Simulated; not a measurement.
# The phosphorus atom (quartet): density functionals in def2-TZVP

What do functionals of several rungs give for the phosphorus atom (quartet)?

Method: def2-TZVP, all electrons in the functionals, frozen cores in the correlation of double hybrids and RPA; program: unnamed code, Gaussian basis.

To be run: SPW92, PBE, BLYP, revPBE, r2SCAN, B97M-V, PBE0, B3LYP, r2SCANh, r2SCAN0, BHLYP, CAM-B3LYP, wB97X-V, wB97M-V, HSE06, B2PLYP, PBE-QIDH, RPA-PBE.

## 1. The atom

A free atom, in its lowest state of this spin that the program finds.

1 atom, charge 0, spin multiplicity 4.

No dispersion term is added; B97M-V, wB97X-V, wB97M-V hold VV10 nonlocal correlation. B3LYP takes the VWN-RPA correlation. HSE06 is the plane-wave form.

## 2. SPW92 (unrestricted)

Input file in.yaml:

```yaml
crystal:
  periodic: [false, false, false]
  atoms:
    - {symbol: P, position_ang: [0.000000, 0.000000, 0.000000]}
basis:
  gaussian: {orbitals: def2-TZVP}
magnetization: {spin_polarized: true, initial_magnetization: 3}
hamiltonian: {xc: {name: SPW92}}
```

Run with:

```bash
dft run in.yaml --threads 1 --pin off --events-out ev --progress --plain --max-ram 2393MiB
```

The program printed:

```text
Functional definition: SPW92
  name "SPW92"
  cite "Dirac, Proc. Camb. Phil. Soc. 26, 376 (1930) doi:10.1017/S0305004100016108"
  cite "Slater, Phys. Rev. 81, 385 (1951) doi:10.1103/PhysRev.81.385"
  cite "Perdew & Wang, Phys. Rev. B 45, 13244 (1992) doi:10.1103/PhysRevB.45.13244"
  exchange = slater_x
  correlation = pw_c
270 factors; their error is unknown
mean field evaluation 1: about -9251.3106 eV, gradient 3.8e0 eV
mean field evaluation 2: about -9251.3776 eV, gradient 3.3e0 eV
mean field evaluation 4: about -9251.4277 eV, gradient 1.1e-2 eV
mean field evaluation 8: about -9251.4257 eV, gradient 3.6e-5 eV
mean field -9251.42569112 eV, -339.9836233072 hartree, gradient 3.6e-5 eV, S^2 3.750277; 0 other end points of the search recorded, 0 dependent functions left out
reference -9251.42571022 eV, -339.9836240089 hartree; 9, 6 occupied and 28, 31 virtual orbitals, 270 factors
Total energy: -9251.42571022 eV, -339.9836240089 hartree
```

Wall time 0.21 s (1 thread of Intel Xeon Platinum 8259CL at 2.50GHz, shared host).

From the report: ⟨S²⟩ of the determinant 3.750 (pure quartet: 3.75).

## 3. PBE (unrestricted)

in.yaml, as its differences from that of step 2:

```diff
@@ -7,2 +7,3 @@
 magnetization: {spin_polarized: true, initial_magnetization: 3}
-hamiltonian: {xc: {name: SPW92}}
+hamiltonian: {xc: {name: PBE}}
+output: {orbitals: {seedname: orbitals}}
```

Same command.

The program printed:

```text
Functional definition: PBE
  name "PBE"
  cite "Perdew, Burke & Ernzerhof, Phys. Rev. Lett. 77, 3865 (1996) doi:10.1103/PhysRevLett.77.3865"
  parent pbe
  parameter kappa = 0.804
  parameter beta = 0.06672455060314922
  exchange = pbe_x(kappa = kappa, mu = beta*pi^2/3)
  correlation = pbe_c(beta = beta)
270 factors; their error is unknown
mean field evaluation 1: about -9281.7679 eV, gradient 4.0e0 eV
mean field evaluation 2: about -9281.8417 eV, gradient 3.3e0 eV
mean field evaluation 4: about -9281.8871 eV, gradient 1.8e-2 eV
mean field evaluation 8: about -9281.8852 eV, gradient 2.8e-5 eV
mean field -9281.88524987 eV, -341.1029914449 hartree, gradient 2.8e-5 eV, S^2 3.750040; 0 other end points of the search recorded, 0 dependent functions left out
reference -9281.88527615 eV, -341.1029924107 hartree; 9, 6 occupied and 28, 31 virtual orbitals, 270 factors
Total energy: -9281.88527615 eV, -341.1029924107 hartree
```

It took 0.39 s on 1 thread of Intel Xeon Platinum 8259CL at 2.50GHz, shared host.

From the report: ⟨S²⟩ of the determinant 3.750 (pure quartet: 3.75).

## 4. BLYP (unrestricted)

in.yaml, as its differences from that of step 3:

```diff
@@ -7,3 +7,2 @@
 magnetization: {spin_polarized: true, initial_magnetization: 3}
-hamiltonian: {xc: {name: PBE}}
-output: {orbitals: {seedname: orbitals}}
+hamiltonian: {xc: {name: BLYP}}
```

The command is unchanged.

The program printed:

```text
Functional definition: BLYP
  name "BLYP"
  cite "Becke, Phys. Rev. A 38, 3098 (1988) doi:10.1103/PhysRevA.38.3098"
  cite "Lee, Yang & Parr, Phys. Rev. B 37, 785 (1988) doi:10.1103/PhysRevB.37.785"
  parameter beta = 0.0042
  parameter a = 0.04918
  parameter b = 0.132
  parameter c = 0.2533
  parameter d = 0.349
  exchange = b88_x(beta = beta)
  correlation = lyp_c(a = a, b = b, c = c, d = d)
270 factors; their error is unknown
mean field evaluation 1: about -9286.1213 eV, gradient 4.6e0 eV
mean field evaluation 2: about -9286.1997 eV, gradient 4.0e0 eV
mean field evaluation 4: about -9286.2671 eV, gradient 1.4e-2 eV
mean field evaluation 8: about -9286.2651 eV, gradient 2.2e-5 eV
mean field -9286.26514846 eV, -341.2639497494 hartree, gradient 2.2e-5 eV, S^2 3.750227; 0 other end points of the search recorded, 0 dependent functions left out
reference -9286.26534192 eV, -341.2639568587 hartree; 9, 6 occupied and 28, 31 virtual orbitals, 270 factors
Total energy: -9286.26534192 eV, -341.2639568587 hartree
```

It took 0.51 s on 1 thread of Intel Xeon Platinum 8259CL at 2.50GHz, shared host.

From the report: ⟨S²⟩ of the determinant 3.750 (pure quartet: 3.75).

## 5. revPBE (unrestricted)

in.yaml, as its differences from that of step 4:

```diff
@@ -7,2 +7,2 @@
 magnetization: {spin_polarized: true, initial_magnetization: 3}
-hamiltonian: {xc: {name: BLYP}}
+hamiltonian: {xc: {name: revPBE}}
```

Launched as before.

The program printed:

```text
Functional definition: revPBE
  name "revPBE"
  cite "Zhang & Yang, Phys. Rev. Lett. 80, 890 (1998) doi:10.1103/PhysRevLett.80.890"
  cite "Perdew, Burke & Ernzerhof, Phys. Rev. Lett. 77, 3865 (1996) doi:10.1103/PhysRevLett.77.3865"
  parameter kappa = 1.245
  parameter beta = 0.06672455060314922
  exchange = pbe_x(kappa = kappa, mu = beta*pi^2/3)
  correlation = pbe_c(beta = beta)
270 factors; their error is unknown
mean field evaluation 1: about -9284.4397 eV, gradient 3.9e0 eV
mean field evaluation 2: about -9284.5117 eV, gradient 3.1e0 eV
mean field evaluation 4: about -9284.5509 eV, gradient 2.3e-2 eV
mean field evaluation 8: about -9284.5490 eV, gradient 5.5e-5 eV
mean field -9284.54902212 eV, -341.2008832696 hartree, gradient 5.5e-5 eV, S^2 3.750061; 0 other end points of the search recorded, 0 dependent functions left out
reference -9284.54905538 eV, -341.2008844918 hartree; 9, 6 occupied and 28, 31 virtual orbitals, 270 factors
Total energy: -9284.54905538 eV, -341.2008844918 hartree
```

Wall time 0.57 s (1 thread of Intel Xeon Platinum 8259CL at 2.50GHz, shared host).

From the report: ⟨S²⟩ of the determinant 3.750 (pure quartet: 3.75).

## 6. r2SCAN (unrestricted)

in.yaml, as its differences from that of step 5:

```diff
@@ -7,2 +7,2 @@
 magnetization: {spin_polarized: true, initial_magnetization: 3}
-hamiltonian: {xc: {name: revPBE}}
+hamiltonian: {xc: {name: r2SCAN}}
```

The command is unchanged.

The program printed:

```text
Functional definition: r2SCAN
  name "r2SCAN"
  cite "Furness, Kaplan, Ning, Perdew & Sun, J. Phys. Chem. Lett. 11, 8208 (2020) doi:10.1021/acs.jpclett.0c02405"
  cite "Furness, Kaplan, Ning, Perdew & Sun, J. Phys. Chem. Lett. 11, 9248 (2020) doi:10.1021/acs.jpclett.0c03077"
  parent r2scan
  parameter k0 = 0.174
  parameter k1 = 0.065
  parameter a1 = 4.9479
  exchange = r2scan_x(k0 = k0, k1 = k1, a1 = a1)
  correlation = r2scan_c
270 factors; their error is unknown
mean field evaluation 1: about -9285.4804 eV, gradient 3.6e0 eV
mean field evaluation 2: about -9285.5437 eV, gradient 2.3e0 eV
mean field evaluation 4: about -9285.5594 eV, gradient 5.2e-2 eV
mean field evaluation 8: about -9285.5568 eV, gradient 5.2e-4 eV
mean field -9285.55677605 eV, -341.2379175433 hartree, gradient 4.7e-6 eV, S^2 3.750133; 0 other end points of the search recorded, 0 dependent functions left out
reference -9285.55678397 eV, -341.2379178346 hartree; 9, 6 occupied and 28, 31 virtual orbitals, 270 factors
Total energy: -9285.55678397 eV, -341.2379178346 hartree
```

Run time: 0.99 s. Hardware: 1 thread of Intel Xeon Platinum 8259CL at 2.50GHz, shared host.

From the report: ⟨S²⟩ of the determinant 3.750 (pure quartet: 3.75).

## 7. B97M-V (unrestricted)

in.yaml, as its differences from that of step 6:

```diff
@@ -7,2 +7,2 @@
 magnetization: {spin_polarized: true, initial_magnetization: 3}
-hamiltonian: {xc: {name: r2SCAN}}
+hamiltonian: {xc: {name: B97M-V}}
```

The command is unchanged.

The program printed, cut to the lines that bear on the results:

```text
Functional definition: B97M-V
  name "B97M-V"
  cite "Mardirossian & Head-Gordon, J. Chem. Phys. 142, 074111 (2015) doi:10.1063/1.4907719"
  cite "Becke, J. Chem. Phys. 107, 8554 (1997) doi:10.1063/1.475007"
  cite "Vydrov & Van Voorhis, J. Chem. Phys. 133, 244103 (2010) doi:10.1063/1.3521275"
  # Of w^i u^j: cxij and so on, Table III.
[...]
  gx(w, u) = cx00 + cx01*u + cx02*u^2 + (cx10 + cx11*u)*w
  gss(w, u) = css00 + css02*u^2 + css10*w + (css32*w^3 + css42*w^4)*u^2
  gos(w, u) = cos00 + cos01*u + cos03*u^3 + cos10*w + cos32*w^3*u^2
[...]
      + integral(e_c_pw_mod_opposite_spin*gos(b97_w_opposite, b97_u_opposite)) + vv10(b, c)
270 factors; their error is unknown
[...]
mean field -9283.68456296 eV, -341.1691149814 hartree, gradient 6.0e-6 eV, S^2 3.751521; 0 other end points of the search recorded, 0 dependent functions left out
reference -9283.68459809 eV, -341.1691162724 hartree; 9, 6 occupied and 28, 31 virtual orbitals, 270 factors
Total energy: -9283.68459809 eV, -341.1691162724 hartree
```

Run time: 0.93 s. Hardware: 1 thread of Intel Xeon Platinum 8259CL at 2.50GHz, shared host.

From the report: ⟨S²⟩ of the determinant 3.752 (pure quartet: 3.75).

## 8. PBE0 (unrestricted)

in.yaml, as its differences from that of step 7:

```diff
@@ -7,2 +7,3 @@
 magnetization: {spin_polarized: true, initial_magnetization: 3}
-hamiltonian: {xc: {name: B97M-V}}
+hamiltonian: {xc: {name: PBE0}}
+output: {orbitals: {seedname: orbitals}}
```

The command is unchanged.

The program printed:

```text
Functional definition: PBE0
  name "PBE0"
  cite "Adamo & Barone, J. Chem. Phys. 110, 6158 (1999) doi:10.1063/1.478522"
  cite "Perdew, Burke & Ernzerhof, Phys. Rev. Lett. 77, 3865 (1996) doi:10.1103/PhysRevLett.77.3865"
  parent pbe
  parameter a = 0.25
  parameter kappa = 0.804
  parameter beta = 0.06672455060314922
  exchange = (1 - a)*pbe_x(kappa = kappa, mu = beta*pi^2/3) + a*exact_x
  correlation = pbe_c(beta = beta)
282 factors; their error is unknown
mean field evaluation 1: about -9282.6887 eV, gradient 3.1e0 eV
mean field evaluation 2: about -9282.7393 eV, gradient 1.7e0 eV
mean field evaluation 4: about -9282.7471 eV, gradient 3.0e-2 eV
mean field evaluation 8: about -9282.7577 eV, gradient 1.4e-4 eV
mean field -9282.75766678 eV, -341.1350521749 hartree, gradient 2.9e-6 eV, S^2 3.750032; 0 other end points of the search recorded, 0 dependent functions left out
reference -9282.75768694 eV, -341.1350529160 hartree; 9, 6 occupied and 28, 31 virtual orbitals, 282 factors
Total energy: -9282.75768694 eV, -341.1350529160 hartree
```

It took 0.57 s on 1 thread of Intel Xeon Platinum 8259CL at 2.50GHz, shared host.

From the report: ⟨S²⟩ of the determinant 3.750 (pure quartet: 3.75).

## 9. B3LYP (unrestricted)

in.yaml, as its differences from that of step 8:

```diff
@@ -7,3 +7,2 @@
 magnetization: {spin_polarized: true, initial_magnetization: 3}
-hamiltonian: {xc: {name: PBE0}}
-output: {orbitals: {seedname: orbitals}}
+hamiltonian: {xc: {name: B3LYP}}
```

Same command.

The program printed:

```text
Functional definition: B3LYP
  name "B3LYP"
  cite "Stephens, Devlin, Chabalowski & Frisch, J. Phys. Chem. 98, 11623 (1994) doi:10.1021/j100096a001"
  cite "Becke, Phys. Rev. A 38, 3098 (1988) doi:10.1103/PhysRevA.38.3098"
  cite "Lee, Yang & Parr, Phys. Rev. B 37, 785 (1988) doi:10.1103/PhysRevB.37.785"
  cite "Vosko, Wilk & Nusair, Can. J. Phys. 58, 1200 (1980) doi:10.1139/p80-159"
  parameter a0 = 0.2
  parameter ax = 0.72
  parameter ac = 0.81
  exchange = (1 - a0 - ax)*slater_x + ax*b88_x + a0*exact_x
  correlation = (1 - ac)*vwn_rpa_c + ac*lyp_c
282 factors; their error is unknown
mean field evaluation 1: about -9286.6302 eV, gradient 3.6e0 eV
mean field evaluation 2: about -9286.6926 eV, gradient 2.4e0 eV
mean field evaluation 4: about -9286.7099 eV, gradient 2.6e-2 eV
mean field evaluation 8: about -9286.7177 eV, gradient 7.4e-5 eV
mean field -9286.71772014 eV, -341.2805814519 hartree, gradient 2.1e-6 eV, S^2 3.750213; 0 other end points of the search recorded, 0 dependent functions left out
reference -9286.71786669 eV, -341.2805868374 hartree; 9, 6 occupied and 28, 31 virtual orbitals, 282 factors
Total energy: -9286.71786669 eV, -341.2805868374 hartree
```

Wall time 0.36 s (1 thread of Intel Xeon Platinum 8259CL at 2.50GHz, shared host).

From the report: ⟨S²⟩ of the determinant 3.750 (pure quartet: 3.75).

## 10. r2SCANh (unrestricted)

in.yaml, as its differences from that of step 9:

```diff
@@ -7,2 +7,2 @@
 magnetization: {spin_polarized: true, initial_magnetization: 3}
-hamiltonian: {xc: {name: B3LYP}}
+hamiltonian: {xc: {name: r2SCANh}}
```

The command is unchanged.

The program printed, cut to the lines that bear on the results:

```text
Functional definition: r2SCANh
  name "r2SCANh"
  cite "Bursch, Neugebauer, Ehlert & Grimme, J. Chem. Phys. 156, 134105 (2022) doi:10.1063/5.0086040"
  cite "Furness, Kaplan, Ning, Perdew & Sun, J. Phys. Chem. Lett. 11, 8208 (2020) doi:10.1021/acs.jpclett.0c02405"
  cite "Furness, Kaplan, Ning, Perdew & Sun, J. Phys. Chem. Lett. 11, 9248 (2020) doi:10.1021/acs.jpclett.0c03077"
  parent r2scan
[...]
270 factors; their error is unknown
[...]
mean field -9285.54722239 eV, -341.2375664530 hartree, gradient 4.2e-6 eV, S^2 3.750127; 0 other end points of the search recorded, 0 dependent functions left out
reference -9285.54722962 eV, -341.2375667185 hartree; 9, 6 occupied and 28, 31 virtual orbitals, 270 factors
Total energy: -9285.54722962 eV, -341.2375667185 hartree
```

It took 0.87 s on 1 thread of Intel Xeon Platinum 8259CL at 2.50GHz, shared host.

From the report: ⟨S²⟩ of the determinant 3.750 (pure quartet: 3.75).

(Part 1 of 2 ends here.)
